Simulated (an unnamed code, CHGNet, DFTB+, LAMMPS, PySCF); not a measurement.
## How well does each level of theory give the cohesive energy of diamond-structure Si?

Reference value: 4.68 ± 0.08 eV/atom (measured, from 0 K enthalpies of formation; zero-point vibration energy (9/8 kB θD) added; as tabulated in Csonka et al. (2009), arXiv:0903.4037).

Problem. What do Stillinger–Weber Si.sw, DFTB Si–O set cp2k-nonscc-sid, CHGNet 0.3.0, PBE, LC-ωPBE, MP2, CCSD give, and how far is each from the reference?

Solution. 
```csv
level (code),value (eV/atom),cell (Å³/atom),error (eV/atom)
Stillinger–Weber Si.sw (LAMMPS),4.34,20.02,-0.34
DFTB Si–O set cp2k-nonscc-sid (DFTB+),5.11,19.59,+0.43
CHGNet 0.3.0,4.24,20.36,-0.44
PBE (PySCF),4.56 ± 0.04,20.50,-0.12
LC-ωPBE (unnamed code),4.56,19.58,-0.12
MP2 (PySCF),5.20 ± 0.2,19.57,+0.52
CCSD (PySCF),4.71 ± 0.2,19.85,+0.03
```

Leaving aside DFTB Si–O set cp2k-nonscc-sid (doubt noted below), CHGNet 0.3.0 (doubt noted below): Once the reference is moved by up to 0.08 eV/atom (a margin picked here for doubts on the reference and the settings) and values within 0.03 eV/atom count as equal, the nearest can be CCSD (+0.03 eV/atom), PBE (-0.12 eV/atom) or LC-ωPBE (-0.12 eV/atom). By the same margin the farthest can be MP2 (+0.52 eV/atom) or Stillinger–Weber Si.sw (-0.34 eV/atom).

Free atoms are spin-polarised, in the lowest state found; at levels without +SOC their spin–orbit coupling is left out.  A ± on a computed value is a rough bar: the spread of its extrapolation, a floor set from checks against published values, or a statistical error. DFTB Si–O set cp2k-nonscc-sid: the free atoms are run in the same model without spin. DFTB Si–O set cp2k-nonscc-sid: this tight-binding set is not self-consistent in the charges. CHGNet 0.3.0: free atoms can lie outside what these potentials were trained on. Each level is taken at its own relaxed cell. The unnamed code's density-functional and Hartree–Fock values are scalar-relativistic unless marked +SOC, with PAW data made under PBE.

Empirical potentials (Stillinger–Weber Si.sw) are fitted to chosen data: where that held the value shown, agreement is built in, and what lay outside the fit can be far off. Machine-learned potentials (CHGNet 0.3.0) are trained on DFT data: a solid inside that data is no test of them.

Differences are worked out from the printed values.

The unnamed code is a quantum-chemistry and plane-wave program.
